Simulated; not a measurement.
**BH₃ (triplet): PBE, r2SCAN, PBE0, B3LYP, wB97M-V, B2PLYP over vertical spin and charge gaps, aug-cc-pVDZ**

How well do these functionals follow the top wave-function level for BH₃ (triplet) over vertical spin and charge gaps?

Method: aug-cc-pVDZ, all electrons in the functionals, frozen cores in the correlation of double hybrids and RPA; program: unnamed code, Gaussian basis.

Plan: PBE, r2SCAN, PBE0, B3LYP, wB97M-V, B2PLYP, at charge 0, triplet; charge 0, singlet; charge 0, quintet; charge 1, doublet; charge 1, quartet.

16 further runs of the same task are left out: 8 for a known fault of the program, 2 that didn't finish, 6 set aside as unsound or not needed.

## Step 1: The geometry

The geometry is a PBE0/def2-TZVP stationary point (not a proven minimum).

4 atoms, charge 0, spin multiplicity 3.

Atoms are counted from 1 here; the program's logs count them from 0.

Bond lengths: B1–H2 1.281 Å, B1–H3 1.186 Å, B1–H4 1.281 Å. Angles: H2–B1–H3 117.7°, H2–B1–H4 49.8°, H3–B1–H4 117.7°.

No dispersion term is added; wB97M-V holds VV10 nonlocal correlation. B3LYP takes the VWN-RPA correlation.

The geometry shown and the zero of energy belong to the point charge 0, triplet. The yardstick, FCI, and other wave-function levels (R restricted, U unrestricted, valence and pair active spaces) come from earlier runs.

## Step 2: PBE, charge 0, triplet

in.yaml

```yaml
crystal:
  periodic: [false, false, false]
  atoms:
    - {symbol: B, position_ang: [-0.114887, 0.000009, 0.089052]}
    - {symbol: H, position_ang: [0.311423, 0.539087, -0.991887]}
    - {symbol: H, position_ang: [0.609492, -0.000048, 1.028622]}
    - {symbol: H, position_ang: [0.311340, -0.539134, -0.991888]}
basis:
  gaussian: {orbitals: aug-cc-pVDZ}
magnetization: {spin_polarized: true, initial_magnetization: 2}
hamiltonian: {xc: {name: PBE}}
output: {orbitals: {seedname: orbitals}}
```

Command:

```console
$ dft run in.yaml --threads 1 --pin off --events-out ev --progress --plain --max-ram 3328MiB --backend cpu
```

Standard output:

```text
Functional definition: PBE
  name "PBE"
  cite "Perdew, Burke & Ernzerhof, Phys. Rev. Lett. 77, 3865 (1996) doi:10.1103/PhysRevLett.77.3865"
  parent pbe
  parameter kappa = 0.804
  parameter beta = 0.06672455060314922
  exchange = pbe_x(kappa = kappa, mu = beta*pi^2/3)
  correlation = pbe_c(beta = beta)
399 factors; their error is unknown
mean field evaluation 1: about -717.0475 eV, gradient 1.5e1 eV
mean field evaluation 2: about -717.2724 eV, gradient 1.4e1 eV
mean field evaluation 4: about -718.8869 eV, gradient 3.2e-1 eV
mean field evaluation 8: about -718.8743 eV, gradient 2.2e-3 eV
mean field -718.87434839 eV, -26.4181450330 hartree, gradient 7.7e-5 eV, S^2 2.003100; 0 other end points of the search recorded, 0 dependent functions left out
reference -718.87443279 eV, -26.4181481343 hartree; 5, 3 occupied and 45, 47 virtual orbitals, 399 factors
Total energy: -718.87443279 eV, -26.4181481343 hartree
```

It took 0.58 s on 1 thread of AMD EPYC 7R13, shared host; peak memory 0.26 GiB.

From the report: ⟨S²⟩ of the determinant 2.003 (pure triplet: 2.00).

## Step 3: PBE, charge 0, singlet

in.yaml, as its differences from that of step 2:

```diff
@@ -9,3 +9,3 @@
   gaussian: {orbitals: aug-cc-pVDZ}
-magnetization: {spin_polarized: true, initial_magnetization: 2}
+magnetization: {spin_polarized: true, initial_magnetization: 0}
 hamiltonian: {xc: {name: PBE}}
```

Same command.

Standard output (excerpt; [...] marks lines left out):

```text
Functional definition: PBE
  name "PBE"
  cite "Perdew, Burke & Ernzerhof, Phys. Rev. Lett. 77, 3865 (1996) doi:10.1103/PhysRevLett.77.3865"
  parent pbe
[...]
399 factors; their error is unknown
[...]
mean field -718.73070235 eV, -26.4128661382 hartree, gradient 1.3e-5 eV, S^2 0.748244; 10 other end points of the search recorded, 0 dependent functions left out
reference -718.73077753 eV, -26.4128689012 hartree; 4, 4 occupied and 46, 46 virtual orbitals, 399 factors
Total energy: -718.73077753 eV, -26.4128689012 hartree
```

Run time: 2.8 s. Hardware: 1 thread of AMD EPYC 7R13, shared host.

From the report: ⟨S²⟩ of the determinant 0.748 (pure singlet: 0.00). The determinant is far from a pure spin state, so its energy mixes those of several spin states (harmless only where they are near-degenerate, as at dissociation).

From charge 0, triplet: +0.144 eV.

## Step 4: PBE, charge 0, quintet

in.yaml, as its differences from that of step 3:

```diff
@@ -9,3 +9,3 @@
   gaussian: {orbitals: aug-cc-pVDZ}
-magnetization: {spin_polarized: true, initial_magnetization: 0}
+magnetization: {spin_polarized: true, initial_magnetization: 4}
 hamiltonian: {xc: {name: PBE}}
```

Launched as before.

Standard output (excerpt; [...] marks lines left out):

```text
Functional definition: PBE
  name "PBE"
  cite "Perdew, Burke & Ernzerhof, Phys. Rev. Lett. 77, 3865 (1996) doi:10.1103/PhysRevLett.77.3865"
  parent pbe
[...]
399 factors; their error is unknown
[...]
mean field -709.44507733 eV, -26.0716257126 hartree, gradient 1.2e-5 eV, S^2 6.000690; 6 other end points of the search recorded, 0 dependent functions left out
reference -709.44511271 eV, -26.0716270129 hartree; 6, 2 occupied and 44, 48 virtual orbitals, 399 factors
Total energy: -709.44511271 eV, -26.0716270129 hartree
```

It took 2 s on 1 thread of AMD EPYC 7R13, shared host; peak memory 0.27 GiB.

From the report: ⟨S²⟩ of the determinant 6.001 (pure quintet: 6.00).

From charge 0, triplet: +9.429 eV.

## Step 5: PBE, charge 1, doublet

in.yaml, as its differences from that of step 4:

```diff
@@ -9,3 +9,4 @@
   gaussian: {orbitals: aug-cc-pVDZ}
-magnetization: {spin_polarized: true, initial_magnetization: 4}
+total_charge: 1
+magnetization: {spin_polarized: true, initial_magnetization: 1}
 hamiltonian: {xc: {name: PBE}}
```

Same command.

Standard output (excerpt; [...] marks lines left out):

```text
Functional definition: PBE
  name "PBE"
  cite "Perdew, Burke & Ernzerhof, Phys. Rev. Lett. 77, 3865 (1996) doi:10.1103/PhysRevLett.77.3865"
  parent pbe
[...]
399 factors; their error is unknown
[...]
mean field -709.39089837 eV, -26.0696346728 hartree, gradient 1.7e-5 eV, S^2 0.755798; 5 other end points of the search recorded, 0 dependent functions left out
reference -709.39093423 eV, -26.0696359905 hartree; 4, 3 occupied and 46, 47 virtual orbitals, 399 factors
Total energy: -709.39093423 eV, -26.0696359905 hartree
```

It took 1 s on 1 thread of AMD EPYC 7R13, shared host; peak memory 0.26 GiB.

From the report: ⟨S²⟩ of the determinant 0.756 (pure doublet: 0.75).

From charge 0, triplet: +9.483 eV.

## Step 6: PBE, charge 1, quartet

in.yaml, as its differences from that of step 5:

```diff
@@ -10,3 +10,3 @@
 total_charge: 1
-magnetization: {spin_polarized: true, initial_magnetization: 1}
+magnetization: {spin_polarized: true, initial_magnetization: 3}
 hamiltonian: {xc: {name: PBE}}
```

Same command.

Standard output (excerpt; [...] marks lines left out):

```text
Functional definition: PBE
  name "PBE"
  cite "Perdew, Burke & Ernzerhof, Phys. Rev. Lett. 77, 3865 (1996) doi:10.1103/PhysRevLett.77.3865"
  parent pbe
[...]
399 factors; their error is unknown
[...]
mean field -705.08532065 eV, -25.9114076101 hartree, gradient 1.7e-5 eV, S^2 3.750821; 0 other end points of the search recorded, 0 dependent functions left out
reference -705.08536078 eV, -25.9114090848 hartree; 5, 2 occupied and 45, 48 virtual orbitals, 399 factors
Total energy: -705.08536078 eV, -25.9114090848 hartree
```

Run time: 0.64 s. Hardware: 1 thread of AMD EPYC 7R13, shared host; peak memory 0.26 GiB.

From the report: ⟨S²⟩ of the determinant 3.751 (pure quartet: 3.75).

From charge 0, triplet: +13.789 eV.

## Step 7: r2SCAN, charge 0, triplet

in.yaml, as its differences from that of step 6:

```diff
@@ -9,5 +9,4 @@
   gaussian: {orbitals: aug-cc-pVDZ}
-total_charge: 1
-magnetization: {spin_polarized: true, initial_magnetization: 3}
-hamiltonian: {xc: {name: PBE}}
-output: {orbitals: {seedname: orbitals}}
+magnetization: {spin_polarized: true, initial_magnetization: 2}
+hamiltonian: {xc: {name: r2SCAN}}
+output: {forces: true}
```

The command is unchanged.

Standard output:

```text
Functional definition: r2SCAN
  name "r2SCAN"
  cite "Furness, Kaplan, Ning, Perdew & Sun, J. Phys. Chem. Lett. 11, 8208 (2020) doi:10.1021/acs.jpclett.0c02405"
  cite "Furness, Kaplan, Ning, Perdew & Sun, J. Phys. Chem. Lett. 11, 9248 (2020) doi:10.1021/acs.jpclett.0c03077"
  parent r2scan
  parameter k0 = 0.174
  parameter k1 = 0.065
  parameter a1 = 4.9479
  exchange = r2scan_x(k0 = k0, k1 = k1, a1 = a1)
  correlation = r2scan_c
399 factors; their error is unknown
mean field evaluation 1: about -718.4872 eV, gradient 1.3e1 eV
mean field evaluation 2: about -719.1589 eV, gradient 9.5e0 eV
mean field evaluation 4: about -719.8635 eV, gradient 2.5e-1 eV
mean field evaluation 8: about -719.8494 eV, gradient 2.6e-3 eV
mean field -719.84939099 eV, -26.4539771875 hartree, gradient 4.0e-5 eV, S^2 2.005521; 0 other end points of the search recorded, 0 dependent functions left out
the calculation of the forces begins
reference -719.84942122 eV, -26.4539782985 hartree; 5, 3 occupied and 45, 47 virtual orbitals, 399 factors
Total energy: -719.84942122 eV, -26.4539782985 hartree
Atom 0 at    -0.114887     0.000009     0.089052 Å, force    -0.325285     0.000025     0.179870 eV/Å
Atom 1 at     0.311423     0.539087    -0.991887 Å, force     0.082407     0.087298    -0.172661 eV/Å
Atom 2 at     0.609492    -0.000048     1.028622 Å, force     0.160484    -0.000013     0.165452 eV/Å
Atom 3 at     0.311340    -0.539134    -0.991888 Å, force     0.082394    -0.087311    -0.172661 eV/Å
Dipole moment:     0.158155    -0.000012    -0.266725 e Å
```

Run time: 1.1 s. Hardware: 1 thread of AMD EPYC 7R13, shared host; peak memory 0.26 GiB.

From the report: ⟨S²⟩ of the determinant 2.006 (pure triplet: 2.00).

## Step 8: r2SCAN, charge 0, singlet

in.yaml, as its differences from that of step 7:

```diff
@@ -9,4 +9,3 @@
   gaussian: {orbitals: aug-cc-pVDZ}
-magnetization: {spin_polarized: true, initial_magnetization: 2}
+magnetization: {spin_polarized: true, initial_magnetization: 0}
 hamiltonian: {xc: {name: r2SCAN}}
-output: {forces: true}
```

Same command.

Standard output (excerpt; [...] marks lines left out):

```text
Functional definition: r2SCAN
  name "r2SCAN"
  cite "Furness, Kaplan, Ning, Perdew & Sun, J. Phys. Chem. Lett. 11, 8208 (2020) doi:10.1021/acs.jpclett.0c02405"
  cite "Furness, Kaplan, Ning, Perdew & Sun, J. Phys. Chem. Lett. 11, 9248 (2020) doi:10.1021/acs.jpclett.0c03077"
  parent r2scan
[...]
399 factors; their error is unknown
[...]
mean field -719.65462932 eV, -26.4468198280 hartree, gradient 3.1e-6 eV, S^2 0.812481; 6 other end points of the search recorded, 0 dependent functions left out
reference -719.65466034 eV, -26.4468209681 hartree; 4, 4 occupied and 46, 46 virtual orbitals, 399 factors
Total energy: -719.65466034 eV, -26.4468209681 hartree
```

Run time: 4.7 s. Hardware: 1 thread of AMD EPYC 7R13, shared host.

From the report: ⟨S²⟩ of the determinant 0.812 (pure singlet: 0.00). The determinant is far from a pure spin state, so its energy mixes those of several spin states (harmless only where they are near-degenerate, as at dissociation).

From charge 0, triplet: +0.195 eV.

## Step 9: r2SCAN, charge 0, quintet

in.yaml, as its differences from that of step 8:

```diff
@@ -9,3 +9,4 @@
   gaussian: {orbitals: aug-cc-pVDZ}
-magnetization: {spin_polarized: true, initial_magnetization: 0}
+magnetization: {spin_polarized: true, initial_magnetization: 4}
 hamiltonian: {xc: {name: r2SCAN}}
+output: {forces: true}
```

Same command.

Standard output:

```text
Functional definition: r2SCAN
  name "r2SCAN"
  cite "Furness, Kaplan, Ning, Perdew & Sun, J. Phys. Chem. Lett. 11, 8208 (2020) doi:10.1021/acs.jpclett.0c02405"
  cite "Furness, Kaplan, Ning, Perdew & Sun, J. Phys. Chem. Lett. 11, 9248 (2020) doi:10.1021/acs.jpclett.0c03077"
  parent r2scan
  parameter k0 = 0.174
  parameter k1 = 0.065
  parameter a1 = 4.9479
  exchange = r2scan_x(k0 = k0, k1 = k1, a1 = a1)
  correlation = r2scan_c
399 factors; their error is unknown
mean field evaluation 1: about -708.7107 eV, gradient 1.2e1 eV
mean field evaluation 2: about -707.2235 eV, gradient 1.7e1 eV
mean field evaluation 4: about -710.3170 eV, gradient 8.5e-1 eV
mean field evaluation 8: about -710.3444 eV, gradient 3.8e-2 eV
mean field evaluation 16: about -710.3321 eV, gradient 5.0e-4 eV
mean field evaluation 32: about -710.3130 eV, gradient 5.8e-1 eV
mean field -710.33206440 eV, -26.1042218862 hartree, gradient 3.4e-5 eV, S^2 6.001432; 5 other end points of the search recorded, 0 dependent functions left out
the calculation of the forces begins
reference -710.33209634 eV, -26.1042230600 hartree; 6, 2 occupied and 44, 48 virtual orbitals, 399 factors
Total energy: -710.33209634 eV, -26.1042230600 hartree
Atom 0 at    -0.114887     0.000009     0.089052 Å, force    -5.669806     0.000440    -2.862838 eV/Å
Atom 1 at     0.311423     0.539087    -0.991887 Å, force     0.677717     0.882526    -0.863793 eV/Å
Atom 2 at     0.609492    -0.000048     1.028622 Å, force     4.314509    -0.000337     4.590426 eV/Å
Atom 3 at     0.311340    -0.539134    -0.991888 Å, force     0.677580    -0.882630    -0.863795 eV/Å
Dipole moment:    -0.100773     0.000008     0.197392 e Å
```

Run time: 3.3 s. Hardware: 1 thread of AMD EPYC 7R13, shared host; peak memory 0.27 GiB.

From the report: ⟨S²⟩ of the determinant 6.001 (pure quintet: 6.00).

From charge 0, triplet: +9.517 eV.

## Step 10: r2SCAN, charge 1, doublet

in.yaml, as its differences from that of step 9:

```diff
@@ -9,4 +9,4 @@
   gaussian: {orbitals: aug-cc-pVDZ}
-magnetization: {spin_polarized: true, initial_magnetization: 4}
+total_charge: 1
+magnetization: {spin_polarized: true, initial_magnetization: 1}
 hamiltonian: {xc: {name: r2SCAN}}
-output: {forces: true}
```

The command is unchanged.

Standard output (excerpt; [...] marks lines left out):

```text
Functional definition: r2SCAN
  name "r2SCAN"
  cite "Furness, Kaplan, Ning, Perdew & Sun, J. Phys. Chem. Lett. 11, 8208 (2020) doi:10.1021/acs.jpclett.0c02405"
  cite "Furness, Kaplan, Ning, Perdew & Sun, J. Phys. Chem. Lett. 11, 9248 (2020) doi:10.1021/acs.jpclett.0c03077"
  parent r2scan
[...]
399 factors; their error is unknown
[...]
mean field -710.27529696 eV, -26.1021357214 hartree, gradient 2.9e-5 eV, S^2 0.763561; 1 other end points of the search recorded, 0 dependent functions left out
reference -710.27530841 eV, -26.1021361421 hartree; 4, 3 occupied and 46, 47 virtual orbitals, 399 factors
Total energy: -710.27530841 eV, -26.1021361421 hartree
```

Run time: 1.1 s. Hardware: 1 thread of AMD EPYC 7R13, shared host; peak memory 0.26 GiB.

From the report: ⟨S²⟩ of the determinant 0.764 (pure doublet: 0.75).

From charge 0, triplet: +9.574 eV.

## Step 11: r2SCAN, charge 1, quartet

in.yaml, as its differences from that of step 10:

```diff
@@ -10,3 +10,3 @@
 total_charge: 1
-magnetization: {spin_polarized: true, initial_magnetization: 1}
+magnetization: {spin_polarized: true, initial_magnetization: 3}
 hamiltonian: {xc: {name: r2SCAN}}
```

The command is unchanged.

Standard output (excerpt; [...] marks lines left out):

```text
Functional definition: r2SCAN
  name "r2SCAN"
  cite "Furness, Kaplan, Ning, Perdew & Sun, J. Phys. Chem. Lett. 11, 8208 (2020) doi:10.1021/acs.jpclett.0c02405"
  cite "Furness, Kaplan, Ning, Perdew & Sun, J. Phys. Chem. Lett. 11, 9248 (2020) doi:10.1021/acs.jpclett.0c03077"
  parent r2scan
[...]
399 factors; their error is unknown
[...]
mean field -706.12318720 eV, -25.9495485020 hartree, gradient 2.7e-5 eV, S^2 3.751402; 0 other end points of the search recorded, 0 dependent functions left out
reference -706.12319983 eV, -25.9495489663 hartree; 5, 2 occupied and 45, 48 virtual orbitals, 399 factors
Total energy: -706.12319983 eV, -25.9495489663 hartree
```

It took 1 s on 1 thread of AMD EPYC 7R13, shared host; peak memory 0.26 GiB.

From the report: ⟨S²⟩ of the determinant 3.751 (pure quartet: 3.75).

From charge 0, triplet: +13.726 eV.

## Step 12: PBE0, charge 0, triplet

in.yaml, as its differences from that of step 11:

```diff
@@ -9,4 +9,4 @@
   gaussian: {orbitals: aug-cc-pVDZ}
-total_charge: 1
-magnetization: {spin_polarized: true, initial_magnetization: 3}
-hamiltonian: {xc: {name: r2SCAN}}
+magnetization: {spin_polarized: true, initial_magnetization: 2}
+hamiltonian: {xc: {name: PBE0}}
+output: {forces: true, orbitals: {seedname: orbitals}}
```

Same command.

Standard output (excerpt; [...] marks lines left out):

```text
Functional definition: PBE0
  name "PBE0"
  cite "Adamo & Barone, J. Chem. Phys. 110, 6158 (1999) doi:10.1063/1.478522"
  cite "Perdew, Burke & Ernzerhof, Phys. Rev. Lett. 77, 3865 (1996) doi:10.1103/PhysRevLett.77.3865"
  parent pbe
[...]
399 factors; their error is unknown
[...]
mean field -719.17092431 eV, -26.4290439969 hartree, gradient 2.6e-5 eV, S^2 2.003593; 0 other end points of the search recorded, 0 dependent functions left out
[...]
Total energy: -719.17098332 eV, -26.4290461653 hartree
Atom 0 at    -0.114887     0.000009     0.089052 Å, force    -0.226871     0.000017     0.082127 eV/Å
Atom 1 at     0.311423     0.539087    -0.991887 Å, force     0.047546     0.139704    -0.135109 eV/Å
Atom 2 at     0.609492    -0.000048     1.028622 Å, force     0.131800    -0.000010     0.188090 eV/Å
Atom 3 at     0.311340    -0.539134    -0.991888 Å, force     0.047525    -0.139711    -0.135109 eV/Å
Dipole moment:     0.164234    -0.000012    -0.265476 e Å
```

It took 0.74 s on 1 thread of AMD EPYC 7R13, shared host; peak memory 0.26 GiB.

From the report: ⟨S²⟩ of the determinant 2.004 (pure triplet: 2.00).

Orbitals, density, ELF and potential are computed afterwards from the orbital file.

Frontier orbitals at PBE0/aug-cc-pVDZ (alpha spin), with the share of their density that lies nearest to each atom:

```csv
orbital,energy (eV),lies on
HOMO-1,-7.75,"B1 35 %; H2, H4 about 30 % each"
HOMO,-6.52,"B1 73 %; H3 11 %; H2, H4 about 8 % each"
LUMO,-0.12,"H2, H4 about 39 % each; H3 12 %; B1 9 %"
```

ELF in a plane through or near 3 of the atoms.

Values, 10 rows by 14 columns:
```
0.00 0.00 0.00 0.00 0.00 0.00 0.00 0.00 0.00 0.00 0.00 0.00 0.00 0.00
0.00 0.00 0.00 0.00 0.01 0.02 0.03 0.02 0.01 0.00 0.00 0.00 0.00 0.00
0.00 0.00 0.00 0.02 0.23 0.45 0.35 0.22 0.12 0.07 0.04 0.01 0.00 0.00
0.00 0.00 0.00 0.12 0.78 0.95 0.87 0.51 0.34 0.53 0.51 0.14 0.00 0.00
0.00 0.00 0.00 0.11 0.80 0.99 0.95 0.47 0.83 0.99 0.99 0.85 0.07 0.00
0.00 0.00 0.00 0.06 0.68 0.93 0.88 0.28 0.82 1.00 1.00 0.93 0.11 0.00
0.00 0.00 0.00 0.17 0.88 0.99 0.95 0.59 0.56 0.89 0.90 0.44 0.02 0.00
0.00 0.00 0.00 0.06 0.52 0.81 0.66 0.36 0.21 0.20 0.16 0.03 0.00 0.00
0.00 0.00 0.00 0.00 0.07 0.18 0.16 0.11 0.05 0.02 0.01 0.00 0.00 0.00
0.00 0.00 0.00 0.00 0.00 0.00 0.00 0.00 0.00 0.00 0.00 0.00 0.00 0.00
```
The map spans 7.7 Å across and 6.3 Å up, centred on the molecule. Atoms in the plane (x, y in Å): H2 (-0.8, 0.5), H3 (1.3, 0.0), H4 (-0.8, -0.5).

On the surface of density 0.002 e/bohr³ the electrostatic potential runs from -0.60 V near B1 to 1.67 V near H2.

The spin density lies nearest to B1 56 %; H2, H4 about 19 % each; H3 7 %.

## Step 13: PBE0, charge 0, singlet

in.yaml, as its differences from that of step 12:

```diff
@@ -9,4 +9,4 @@
   gaussian: {orbitals: aug-cc-pVDZ}
-magnetization: {spin_polarized: true, initial_magnetization: 2}
+magnetization: {spin_polarized: true, initial_magnetization: 0}
 hamiltonian: {xc: {name: PBE0}}
-output: {forces: true, orbitals: {seedname: orbitals}}
+output: {orbitals: {seedname: orbitals}}
```

Launched as before.

Standard output (excerpt; [...] marks lines left out):

```text
Functional definition: PBE0
  name "PBE0"
  cite "Adamo & Barone, J. Chem. Phys. 110, 6158 (1999) doi:10.1063/1.478522"
  cite "Perdew, Burke & Ernzerhof, Phys. Rev. Lett. 77, 3865 (1996) doi:10.1103/PhysRevLett.77.3865"
  parent pbe
[...]
399 factors; their error is unknown
[...]
mean field -718.95000322 eV, -26.4209252967 hartree, gradient 6.5e-6 eV, S^2 0.746159; 4 other end points of the search recorded, 0 dependent functions left out
reference -718.95005760 eV, -26.4209272948 hartree; 4, 4 occupied and 46, 46 virtual orbitals, 399 factors
Total energy: -718.95005760 eV, -26.4209272948 hartree
```

Run time: 1.6 s. Hardware: 1 thread of AMD EPYC 7R13, shared host.

From the report: ⟨S²⟩ of the determinant 0.746 (pure singlet: 0.00). The determinant is far from a pure spin state, so its energy mixes those of several spin states (harmless only where they are near-degenerate, as at dissociation).

From charge 0, triplet: +0.221 eV.

The fields below are evaluated on a grid from the run's orbitals.

Frontier orbitals at PBE0/aug-cc-pVDZ (alpha spin), with the share of their density that lies nearest to each atom:

```csv
orbital,energy (eV),lies on
HOMO-1,-11.12,"H3 60 %; B1 24 %; H2, H4 about 8 % each"
HOMO,-6.75,"B1 46 %; H2, H4 about 23 % each; H3 8 %"
LUMO,-3.04,"B1 59 %; H4 18 %; H2, H3 about 11 % each"
```

ELF in a plane through or near 3 of the atoms.

Ten even steps from ' ' (0.00) to '@' (1.00):
```
                                                        
                                                        
                      ......                            
                ..--========----::..                    
              ::==++******++++==--::....                
            ..==**%%%%%%%%##**++==--::::....            
            ::++%%@@@@@@@@%%##++++++++++==--..          
            ::**@@@@@@@@@@%%##****##%%@@%%##==..        
              --##@@@@@@@@##++==%%@@@@@@@@@@%%==        
              ..++%%%%@@%%==::::##@@@@@@@@@@@@++..      
              ..++%%%%@@%%==::::##@@@@@@@@@@@@++..      
              --##@@@@@@@@##++==%%@@@@@@@@@@%%==        
            ::**@@@@@@@@@@%%##****##%%@@%%##==..        
            ::++%%@@@@@@@@%%##++++++++++==--..          
            ..==**%%%%%%%%##**++==--::::....            
              ::==++******++++==--::....                
                ..--========----::..                    
                      ......                            
                                                        
                                                        
```
The map spans 7.7 Å across and 6.3 Å up, centred on the molecule. Atoms in the plane (x, y in Å): H2 (-0.8, 0.5), H3 (1.3, 0.0), H4 (-0.8, -0.5).

On the surface of density 0.002 e/bohr³ the electrostatic potential runs from -0.54 to 1.41 V.

The spin density lies nearest to B1 55 % (both signs); H2 18 % (both signs); H4 18 % (beta excess); H3 9 % (both signs).

[end of part 1 of 3]
